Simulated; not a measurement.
**C₂H₃FO: one molecule under many settings**

How do the results and run time of C₂H₃FO respond when the settings are drawn wide?

The runs use an electronic-structure code, Gaussian basis; the settings change from run to run.

## Step 1: The geometry

An earlier PBE0-D4 in a triple-zeta def2 set relaxation fixed the geometry.

SMILES `CC(=O)F`, 7 atoms, charge 0, spin multiplicity 1.

Atoms are counted from 1 here; the program's logs count them from 0.

Bond lengths: C1–C2 1.488 Å, C1–H5 1.087 Å, C1–H6 1.092 Å, C1–H7 1.092 Å, C2–O3 1.179 Å, C2–F4 1.351 Å. Angles: C2–C1–H5 110.0°, C2–C1–H6 109.6°, C2–C1–H7 109.2°, H5–C1–H6 110.5°, H5–C1–H7 110.2°, H6–C1–H7 107.3°, C1–C2–O3 129.3°, C1–C2–F4 110.5°, O3–C2–F4 120.2°.

## Step 2: HSE06/def2-SVPD

in.yaml reads:

```yaml
crystal:
  periodic: [false, false, false]
  atoms:
    - {symbol: C, position_ang: [0.485238, 0.013758, 0.443693]}
    - {symbol: C, position_ang: [-0.695143, -0.033750, -0.460368]}
    - {symbol: O, position_ang: [-1.837646, -0.144559, -0.190738]}
    - {symbol: F, position_ang: [-0.308011, 0.074940, -1.750585]}
    - {symbol: H, position_ang: [0.167411, -0.106133, 1.475990]}
    - {symbol: H, position_ang: [1.189305, -0.773063, 0.166948]}
    - {symbol: H, position_ang: [0.998836, 0.968807, 0.315052]}
basis:
  gaussian: {orbitals: def2-SVPD}
hamiltonian: {xc: {name: HSE06}}
output: {forces: true}
```

Started as:

```sh
dft run in.yaml --threads 4 --pin off --events-out ev --progress --plain --max-ram 10444MiB
```

Log (excerpt; [...] marks lines left out):

```text
Functional definition: HSE06
  name "HSE06"
  cite "Heyd, Scuseria & Ernzerhof, J. Chem. Phys. 118, 8207 (2003) doi:10.1063/1.1564060"
  cite "Krukau, Vydrov, Izmaylov & Scuseria, J. Chem. Phys. 125, 224106 (2006) doi:10.1063/1.2404663"
  cite "Heyd & Scuseria, J. Chem. Phys. 120, 7274 (2004) doi:10.1063/1.1668634"
  cite "Ernzerhof & Perdew, J. Chem. Phys. 109, 3313 (1998) doi:10.1063/1.476928"
  cite "Perdew, Burke & Ernzerhof, Phys. Rev. Lett. 77, 3865 (1996) doi:10.1103/PhysRevLett.77.3865"
  parent pbe
[...]
  # The whole range is PBE's own exchange, as in plane waves. The composition of these papers is wPBEh.
[...]
900 factors; their error is unknown
121 factors; integrals over basis functions are off by at most 5.3e-7 eV
[...]
mean field -6874.85070133 eV, -252.6461033327 hartree, gradient 3.6e-5 eV, S^2 0.000000; 0 other end points of the search recorded, 0 dependent functions left out
[...]
reference -6874.85074195 eV, -252.6461048254 hartree; 16, 16 occupied and 94, 94 virtual orbitals, 900 factors
Total energy: -6874.85074195 eV, -252.6461048254 hartree
Atom 0 at     0.485238     0.013758     0.443693 Å, force    -0.144816    -0.005988    -0.090395 eV/Å
Atom 1 at    -0.695143    -0.033750    -0.460368 Å, force     0.298953     0.026084    -0.053844 eV/Å
Atom 2 at    -1.837646    -0.144559    -0.190738 Å, force    -0.355249    -0.035777     0.065049 eV/Å
Atom 3 at    -0.308011     0.074940    -1.750585 Å, force    -0.008866     0.006155    -0.068066 eV/Å
Atom 4 at     0.167411    -0.106133     1.475990 Å, force    -0.080792    -0.026537     0.241433 eV/Å
Atom 5 at     1.189305    -0.773063     0.166948 Å, force     0.165341    -0.175936    -0.063396 eV/Å
Atom 6 at     0.998836     0.968807     0.315052 Å, force     0.125427     0.211998    -0.030780 eV/Å
Dipole moment:     0.556046     0.031064     0.286946 e Å
```

Run time: 1 s. Hardware: 4 threads of Intel Xeon Platinum 8259CL at 2.50GHz, shared host.

Largest force 0.363 eV/Å, dipole 3.01 D.

## Step 3: revPBE0/def2-SVPD

Options: atoms shaken by 0.15 Å, D3(BJ) with three-body dispersion, relativity set to scalar, the search for lower states set to light.

in.yaml reads:

```yaml
crystal:
  periodic: [false, false, false]
  atoms:
    - {symbol: C, position_ang: [0.643189, -0.090998, 0.130901]}
    - {symbol: C, position_ang: [-0.735894, 0.002844, -0.505546]}
    - {symbol: O, position_ang: [-1.795499, 0.024004, 0.007167]}
    - {symbol: F, position_ang: [-0.562043, -0.043701, -1.948395]}
    - {symbol: H, position_ang: [0.158025, -0.051213, 1.408211]}
    - {symbol: H, position_ang: [1.235037, -0.955892, -0.023700]}
    - {symbol: H, position_ang: [1.122576, 0.847712, 0.431998]}
basis:
  gaussian: {orbitals: def2-SVPD}
hamiltonian: {xc: {name: revPBE0}, dispersion: d3bjatm, pseudopotentials: {relativity: scalar}}
scf: {lower_state_search: light}
output: {forces: true}
```

Same command.

Log (excerpt; [...] marks lines left out):

```text
Functional definition: revPBE0
  name "revPBE0"
  cite "Zhang & Yang, Phys. Rev. Lett. 80, 890 (1998) doi:10.1103/PhysRevLett.80.890"
  cite "Adamo & Barone, J. Chem. Phys. 110, 6158 (1999) doi:10.1063/1.478522"
  cite "Perdew, Burke & Ernzerhof, Phys. Rev. Lett. 77, 3865 (1996) doi:10.1103/PhysRevLett.77.3865"
[...]
900 factors; their error is unknown
[...]
mean field -6881.91607624 eV, -252.9057510717 hartree, gradient 3.8e-5 eV, S^2 0.000000; 0 other end points of the search recorded, 0 dependent functions left out
[...]
reference -6881.91611523 eV, -252.9057525046 hartree; 16, 16 occupied and 94, 94 virtual orbitals, 900 factors
Total energy: -6882.12968578 eV, -252.9136010774 hartree
Relativity: scalar
Atom 0 at     0.643189    -0.090998     0.130901 Å, force    -3.961572     1.836948     5.730886 eV/Å
Atom 1 at    -0.735894     0.002844    -0.505546 Å, force     1.766582    -0.471842    -1.817830 eV/Å
Atom 2 at    -1.795499     0.024004     0.007167 Å, force     0.119155     0.251362    -0.744276 eV/Å
Atom 3 at    -0.562043    -0.043701    -1.948395 Å, force    -0.718156     0.136614     2.110022 eV/Å
Atom 4 at     0.158025    -0.051213     1.408211 Å, force     1.562055    -1.152924    -3.310423 eV/Å
Atom 5 at     1.235037    -0.955892    -0.023700 Å, force     0.729473    -0.856310    -0.475625 eV/Å
Atom 6 at     1.122576     0.847712     0.431998 Å, force     0.502463     0.256152    -1.492755 eV/Å
Dipole moment:     0.520049     0.007494     0.327356 e Å
```

Run time: 0.95 s. Hardware: 4 threads of Intel Xeon Platinum 8259CL at 2.50GHz, shared host.

Largest force 7.205 eV/Å, dipole 2.95 D.

## Step 4: PBE-QIDH/aug-pcseg-2

Options: high accuracy, the search for lower states set to light.

in.yaml reads:

```yaml
crystal:
  periodic: [false, false, false]
  atoms:
    - {symbol: C, position_ang: [0.485238, 0.013758, 0.443693]}
    - {symbol: C, position_ang: [-0.695143, -0.033750, -0.460368]}
    - {symbol: O, position_ang: [-1.837646, -0.144559, -0.190738]}
    - {symbol: F, position_ang: [-0.308011, 0.074940, -1.750585]}
    - {symbol: H, position_ang: [0.167411, -0.106133, 1.475990]}
    - {symbol: H, position_ang: [1.189305, -0.773063, 0.166948]}
    - {symbol: H, position_ang: [0.998836, 0.968807, 0.315052]}
basis:
  gaussian: {orbitals: aug-pcseg-2}
hamiltonian: {xc: {name: PBE-QIDH}}
accuracy: high
scf: {lower_state_search: light}
```

Same command.

Log (excerpt; [...] marks lines left out):

```text
Functional definition: PBE-QIDH
  name "PBE-QIDH"
  cite "Brémond, Sancho-García, Pérez-Jiménez & Adamo, J. Chem. Phys. 141, 031101 (2014) doi:10.1063/1.4890314"
  cite "Perdew, Burke & Ernzerhof, Phys. Rev. Lett. 77, 3865 (1996) doi:10.1103/PhysRevLett.77.3865"
[...]
3850 factors; integrals over basis functions are off by at most 3.4e-9 eV
[...]
mean field -6873.38403667 eV, -252.5922044007 hartree, gradient 9.3e-8 eV, S^2 0.000000; 0 other end points of the search recorded, 0 dependent functions left out
4 core orbitals not correlated: weight in the atoms' cores, before any rotation towards them, 1.000 or more for the frozen orbitals, at most 0.000 for the correlated occupied ones
reference -6873.38403863 eV, -252.5922044725 hartree; 12, 12 occupied and 237, 237 virtual orbitals, 3850 factors
second order -24.37144404 eV of doubles, -0.00000000 eV of singles
Total energy: -6881.50785331 eV, -252.8907491554 hartree
```

Run time: 15 s. Hardware: 4 threads of Intel Xeon Platinum 8259CL at 2.50GHz, shared host; peak memory 1.8 GiB.

## Step 5: wB97X-V/6-31G

Changes to in.yaml since step 4:

```diff
@@ -11,5 +11,4 @@
 basis:
-  gaussian: {orbitals: aug-pcseg-2}
-hamiltonian: {xc: {name: PBE-QIDH}}
-accuracy: high
-scf: {lower_state_search: light}
+  gaussian: {orbitals: 6-31G}
+hamiltonian: {xc: {name: wB97X-V}}
+output: {forces: true}
```

Launched as before.

Log (excerpt; [...] marks lines left out):

```text
Functional definition: wB97X-V
  name "wB97X-V"
  cite "Mardirossian & Head-Gordon, Phys. Chem. Chem. Phys. 16, 9904 (2014) doi:10.1039/C3CP54374A"
  cite "Becke, J. Chem. Phys. 107, 8554 (1997) doi:10.1063/1.475007"
  cite "Vydrov & Van Voorhis, J. Chem. Phys. 133, 244103 (2010) doi:10.1063/1.3521275"
[...]
      + integral(e_c_pw_opposite_spin*poly(b97_u_opposite, cos0, cos1)) + vv10(b, c)
501 factors; integrals over basis functions are off by at most 1.9e-4 eV
192 factors; integrals over basis functions are off by at most 4.0e-6 eV
[...]
mean field -6882.57718143 eV, -252.9300462392 hartree, gradient 4.9e-5 eV, S^2 0.000000; 0 other end points of the search recorded, 0 dependent functions left out
[...]
reference -6882.57718061 eV, -252.9300462090 hartree; 16, 16 occupied and 26, 26 virtual orbitals, 501 factors
Total energy: -6882.57718061 eV, -252.9300462090 hartree
Atom 0 at     0.485238     0.013758     0.443693 Å, force     0.146817     0.026048     0.067653 eV/Å
Atom 1 at    -0.695143    -0.033750    -0.460368 Å, force     2.132164     0.097957     1.024034 eV/Å
Atom 2 at    -1.837646    -0.144559    -0.190738 Å, force    -3.043834    -0.298004     0.771483 eV/Å
Atom 3 at    -0.308011     0.074940    -1.750585 Å, force     0.611026     0.178078    -2.049442 eV/Å
Atom 4 at     0.167411    -0.106133     1.475990 Å, force     0.003102    -0.009869     0.109841 eV/Å
Atom 5 at     1.189305    -0.773063     0.166948 Å, force     0.078852    -0.090536     0.029521 eV/Å
Atom 6 at     0.998836     0.968807     0.315052 Å, force     0.071873     0.096326     0.046910 eV/Å
Dipole moment:     0.566710     0.031802     0.307397 e Å
```

Run time: 1.5 s. Hardware: 4 threads of Intel Xeon Platinum 8259CL at 2.50GHz, shared host.

Largest force 3.154 eV/Å, dipole 3.10 D.

## Step 6: BHLYP/ANO-RCC-VTZP

This run has finite nuclei, D4 dispersion, high accuracy.

Changes to in.yaml since step 5:

```diff
@@ -11,4 +11,5 @@
 basis:
-  gaussian: {orbitals: 6-31G}
-hamiltonian: {xc: {name: wB97X-V}}
+  gaussian: {orbitals: ANO-RCC-VTZP, nuclear_model: gaussian}
+hamiltonian: {xc: {name: BHLYP}, dispersion: d4}
+accuracy: high
 output: {forces: true}
```

The command is unchanged.

Log (excerpt; [...] marks lines left out):

```text
Functional definition: BHLYP
  name "BHLYP"
  cite "Becke, J. Chem. Phys. 98, 1372 (1993) doi:10.1063/1.464304"
  cite "Becke, Phys. Rev. A 38, 3098 (1988) doi:10.1103/PhysRevA.38.3098"
  cite "Lee, Yang & Parr, Phys. Rev. B 37, 785 (1988) doi:10.1103/PhysRevB.37.785"
[...]
3111 factors; integrals over basis functions are off by at most 3.2e-9 eV
[...]
mean field -6891.61564373 eV, -253.2622036020 hartree, gradient 2.6e-8 eV, S^2 0.000000; 0 other end points of the search recorded, 0 dependent functions left out
[...]
reference -6891.61567338 eV, -253.2622046919 hartree; 16, 16 occupied and 146, 146 virtual orbitals, 3111 factors
Total energy: -6891.70565201 eV, -253.2655113456 hartree
Relativity: scalar
Atom 0 at     0.485238     0.013758     0.443693 Å, force     0.175969     0.015032     0.116849 eV/Å
Atom 1 at    -0.695143    -0.033750    -0.460368 Å, force    -0.740703    -0.056911    -0.124840 eV/Å
Atom 2 at    -1.837646    -0.144559    -0.190738 Å, force     1.090960     0.106499    -0.311105 eV/Å
Atom 3 at    -0.308011     0.074940    -1.750585 Å, force    -0.216759    -0.045748     0.529356 eV/Å
Atom 4 at     0.167411    -0.106133     1.475990 Å, force     0.085765     0.036903    -0.323569 eV/Å
Atom 5 at     1.189305    -0.773063     0.166948 Å, force    -0.227655     0.222094     0.079188 eV/Å
Atom 6 at     0.998836     0.968807     0.315052 Å, force    -0.167577    -0.277871     0.034121 eV/Å
Dipole moment:     0.581121     0.031925     0.304214 e Å
```

Wall time 88 s (4 threads of Intel Xeon Platinum 8259CL at 2.50GHz, shared host); peak memory 0.86 GiB.

Largest force 1.139 eV/Å, dipole 3.15 D.

## Step 7: wB97X-V/aug-cc-pVDZ

Set apart from the defaults: finite nuclei, high accuracy.

Changes to in.yaml since step 6:

```diff
@@ -11,5 +11,4 @@
 basis:
-  gaussian: {orbitals: ANO-RCC-VTZP, nuclear_model: gaussian}
-hamiltonian: {xc: {name: BHLYP}, dispersion: d4}
+  gaussian: {orbitals: aug-cc-pVDZ, nuclear_model: gaussian}
+hamiltonian: {xc: {name: wB97X-V}}
 accuracy: high
-output: {forces: true}
```

Launched as before.

Log (excerpt; [...] marks lines left out):

```text
Functional definition: wB97X-V
  name "wB97X-V"
  cite "Mardirossian & Head-Gordon, Phys. Chem. Chem. Phys. 16, 9904 (2014) doi:10.1039/C3CP54374A"
  cite "Becke, J. Chem. Phys. 107, 8554 (1997) doi:10.1063/1.475007"
  cite "Vydrov & Van Voorhis, J. Chem. Phys. 133, 244103 (2010) doi:10.1063/1.3521275"
[...]
      + integral(e_c_pw_opposite_spin*poly(b97_u_opposite, cos0, cos1)) + vv10(b, c)
2378 factors; integrals over basis functions are off by at most 3.4e-9 eV
458 factors; integrals over basis functions are off by at most 2.3e-9 eV
[...]
mean field -6885.87719599 eV, -253.0513195376 hartree, gradient 2.1e-8 eV, S^2 0.000000; 0 other end points of the search recorded, 0 dependent functions left out
reference -6885.87719566 eV, -253.0513195253 hartree; 16, 16 occupied and 103, 103 virtual orbitals, 2378 factors
Total energy: -6885.87719566 eV, -253.0513195253 hartree
```

Wall time 13 s (4 threads of Intel Xeon Platinum 8259CL at 2.50GHz, shared host); peak memory 0.6 GiB.

## Step 8: B97/6-31G

Set apart from the defaults: atoms shaken by 0.15 Å.

in.yaml reads:

```yaml
crystal:
  periodic: [false, false, false]
  atoms:
    - {symbol: C, position_ang: [0.509200, -0.113292, 0.403786]}
    - {symbol: C, position_ang: [-0.572709, -0.131533, -0.454855]}
    - {symbol: O, position_ang: [-1.831516, -0.060161, -0.058785]}
    - {symbol: F, position_ang: [-0.216940, 0.173651, -1.854543]}
    - {symbol: H, position_ang: [-0.154134, 0.083686, 1.436515]}
    - {symbol: H, position_ang: [1.101854, -0.816541, 0.192362]}
    - {symbol: H, position_ang: [0.788144, 0.852594, 0.368021]}
basis:
  gaussian: {orbitals: 6-31G}
hamiltonian: {xc: {name: B97}}
output: {forces: true}
```

The command is unchanged.

Log (excerpt; [...] marks lines left out):

```text
Functional definition: B97
  name "B97"
  cite "Becke, J. Chem. Phys. 107, 8554 (1997) doi:10.1063/1.475007"
[...]
      + integral(e_c_pw_opposite_spin*poly(b97_u_opposite, cos0, cos1, cos2))
500 factors; integrals over basis functions are off by at most 1.8e-4 eV
[...]
mean field -6880.29846642 eV, -252.8463050071 hartree, gradient 9.9e-6 eV, S^2 0.000000; 0 other end points of the search recorded, 0 dependent functions left out
[...]
reference -6880.29847685 eV, -252.8463053903 hartree; 16, 16 occupied and 26, 26 virtual orbitals, 500 factors
Total energy: -6880.29847685 eV, -252.8463053903 hartree
Atom 0 at     0.509200    -0.113292     0.403786 Å, force    -6.375657     3.789086     6.054625 eV/Å
Atom 1 at    -0.572709    -0.131533    -0.454855 Å, force    -9.252766     1.809469    -2.168571 eV/Å
Atom 2 at    -1.831516    -0.060161    -0.058785 Å, force     5.411974    -0.697613    -2.832252 eV/Å
Atom 3 at    -0.216940     0.173651    -1.854543 Å, force    -0.708110    -0.889848     1.738081 eV/Å
Atom 4 at    -0.154134     0.083686     1.436515 Å, force     2.512877    -2.020342    -1.641651 eV/Å
Atom 5 at     1.101854    -0.816541     0.192362 Å, force     5.691731    -5.526321    -0.467678 eV/Å
Atom 6 at     0.788144     0.852594     0.368021 Å, force     2.719953     3.535569    -0.682554 eV/Å
Dipole moment:     0.610404    -0.014801     0.353068 e Å
```

Wall time 0.9 s (4 threads of Intel Xeon Platinum 8259CL at 2.50GHz, shared host).

Largest force 9.674 eV/Å, dipole 3.39 D.

## Step 9: HSE06/def2-TZVPP

This run has charge -1, multiplicity 2, restricted open-shell orbitals, D4 dispersion.

in.yaml reads:

```yaml
crystal:
  periodic: [false, false, false]
  atoms:
    - {symbol: C, position_ang: [0.485238, 0.013758, 0.443693]}
    - {symbol: C, position_ang: [-0.695143, -0.033750, -0.460368]}
    - {symbol: O, position_ang: [-1.837646, -0.144559, -0.190738]}
    - {symbol: F, position_ang: [-0.308011, 0.074940, -1.750585]}
    - {symbol: H, position_ang: [0.167411, -0.106133, 1.475990]}
    - {symbol: H, position_ang: [1.189305, -0.773063, 0.166948]}
    - {symbol: H, position_ang: [0.998836, 0.968807, 0.315052]}
basis:
  gaussian: {orbitals: def2-TZVPP}
total_charge: -1
magnetization: {spin_polarized: false, initial_magnetization: 1}
hamiltonian: {xc: {name: HSE06}, dispersion: d4}
output: {forces: true}
```

Launched as before.

Log (excerpt; [...] marks lines left out):

```text
Functional definition: HSE06
  name "HSE06"
  cite "Heyd, Scuseria & Ernzerhof, J. Chem. Phys. 118, 8207 (2003) doi:10.1063/1.1564060"
  cite "Krukau, Vydrov, Izmaylov & Scuseria, J. Chem. Phys. 125, 224106 (2006) doi:10.1063/1.2404663"
  cite "Heyd & Scuseria, J. Chem. Phys. 120, 7274 (2004) doi:10.1063/1.1668634"
  cite "Ernzerhof & Perdew, J. Chem. Phys. 109, 3313 (1998) doi:10.1063/1.476928"
  cite "Perdew, Burke & Ernzerhof, Phys. Rev. Lett. 77, 3865 (1996) doi:10.1103/PhysRevLett.77.3865"
  parent pbe
[...]
  # The whole range is PBE's own exchange, as in plane waves. The composition of these papers is wPBEh.
[...]
844 factors; their error is unknown
78 factors; integrals over basis functions are off by at most 4.4e-7 eV
[...]
mean field -6880.37300552 eV, -252.8490442687 hartree, gradient 4.5e-7 eV, S^2 0.750000; 4 other end points of the search recorded, 0 dependent functions left out
[...]
reference -6880.37303666 eV, -252.8490454130 hartree; 17, 16 occupied and 149, 150 virtual orbitals, 844 factors
Total energy: -6880.45438305 eV, -252.8520348376 hartree
Atom 0 at     0.485238     0.013758     0.443693 Å, force    -1.387239    -0.450956    -1.255065 eV/Å
Atom 1 at    -0.695143    -0.033750    -0.460368 Å, force     5.837129    -0.791004     2.002076 eV/Å
Atom 2 at    -1.837646    -0.144559    -0.190738 Å, force    -7.241974    -0.231506     1.379395 eV/Å
Atom 3 at    -0.308011     0.074940    -1.750585 Å, force     0.905057     0.520248    -2.796039 eV/Å
Atom 4 at     0.167411    -0.106133     1.475990 Å, force    -0.021509     0.022909     0.097522 eV/Å
Atom 5 at     1.189305    -0.773063     0.166948 Å, force     0.720992    -0.185044     0.228684 eV/Å
Atom 6 at     0.998836     0.968807     0.315052 Å, force     1.187544     1.115353     0.343426 eV/Å
Dipole moment:     0.387654    -0.055918    -0.027402 e Å
```

It took 8.5 s on 4 threads of Intel Xeon Platinum 8259CL at 2.50GHz, shared host; peak memory 0.52 GiB.

Largest force 7.376 eV/Å.

## Step 10: PBE0/def2-mTZVPP

Changes to in.yaml since step 9:

```diff
@@ -11,6 +11,4 @@
 basis:
-  gaussian: {orbitals: def2-TZVPP}
-total_charge: -1
-magnetization: {spin_polarized: false, initial_magnetization: 1}
-hamiltonian: {xc: {name: HSE06}, dispersion: d4}
+  gaussian: {orbitals: def2-mTZVPP}
+hamiltonian: {xc: {name: PBE0}}
 output: {forces: true}
```

The command is unchanged.

Log (excerpt; [...] marks lines left out):

```text
Functional definition: PBE0
  name "PBE0"
  cite "Adamo & Barone, J. Chem. Phys. 110, 6158 (1999) doi:10.1063/1.478522"
  cite "Perdew, Burke & Ernzerhof, Phys. Rev. Lett. 77, 3865 (1996) doi:10.1103/PhysRevLett.77.3865"
  parent pbe
[...]
856 factors; their error is unknown
[...]
mean field -6882.51129153 eV, -252.9276248300 hartree, gradient 3.0e-5 eV, S^2 0.000000; 0 other end points of the search recorded, 0 dependent functions left out
[...]
reference -6882.51131019 eV, -252.9276255157 hartree; 16, 16 occupied and 85, 85 virtual orbitals, 856 factors
Total energy: -6882.51131019 eV, -252.9276255157 hartree
Atom 0 at     0.485238     0.013758     0.443693 Å, force     0.009845     0.005374    -0.012969 eV/Å
Atom 1 at    -0.695143    -0.033750    -0.460368 Å, force     0.099144     0.000254     0.096021 eV/Å
Atom 2 at    -1.837646    -0.144559    -0.190738 Å, force    -0.167938    -0.018408     0.039343 eV/Å
Atom 3 at    -0.308011     0.074940    -1.750585 Å, force     0.038234     0.015510    -0.156971 eV/Å
Atom 4 at     0.167411    -0.106133     1.475990 Å, force    -0.011941    -0.002326     0.028861 eV/Å
Atom 5 at     1.189305    -0.773063     0.166948 Å, force     0.017257    -0.020532     0.002008 eV/Å
Atom 6 at     0.998836     0.968807     0.315052 Å, force     0.015399     0.020128     0.003709 eV/Å
Dipole moment:     0.548910     0.031097     0.278022 e Å
```

It took 0.8 s on 4 threads of Intel Xeon Platinum 8259CL at 2.50GHz, shared host.

Largest force 0.173 eV/Å, dipole 2.96 D.

## Step 11: The runs in one table

```tsv
level	charge	multiplicity	geometry	functions	energy (eV)	time
HSE06/def2-SVPD	0	1	relaxed	110	-6874.851	1 s
revPBE0/def2-SVPD	0	1	shaken	110	-6882.130	0.95 s
PBE-QIDH/aug-pcseg-2	0	1	relaxed	253	-6881.508	15 s
wB97X-V/6-31G	0	1	relaxed	42	-6882.577	1.5 s
BHLYP/ANO-RCC-VTZP	0	1	relaxed	162	-6891.706	88 s
wB97X-V/aug-cc-pVDZ	0	1	relaxed	119	-6885.877	13 s
B97/6-31G	0	1	shaken	42	-6880.298	0.9 s
HSE06/def2-TZVPP	-1	2	relaxed	166	-6880.454	8.5 s
PBE0/def2-mTZVPP	0	1	relaxed	101	-6882.511	0.8 s
```

## Step 12: Results

| quantity | value |
| --- | --- |
| runs | 9 |
| quickest | PBE0/def2-mTZVPP, 0.8 s |
| slowest | BHLYP/ANO-RCC-VTZP, 88 s |
| spread of total energies, same state and geometry | 16.9 eV |
| dipole, same state and geometry | 2.96 to 3.15 D |

What this shows: BHLYP/ANO-RCC-VTZP took 110 times as long as PBE0/def2-mTZVPP. The jobs differ in tasks and options as well as level. The totals spread over 17 eV; they can't be compared across methods or bases. At the PBE0-D4/def2-TZVP geometry and in the same state, runs without warnings or point charges leave forces up to 3.15 eV/Å (wB97X-V/6-31G), against 9.7 eV/Å where the atoms were moved. At that geometry and state the dipole changes by 7 % between the lowest and highest value.
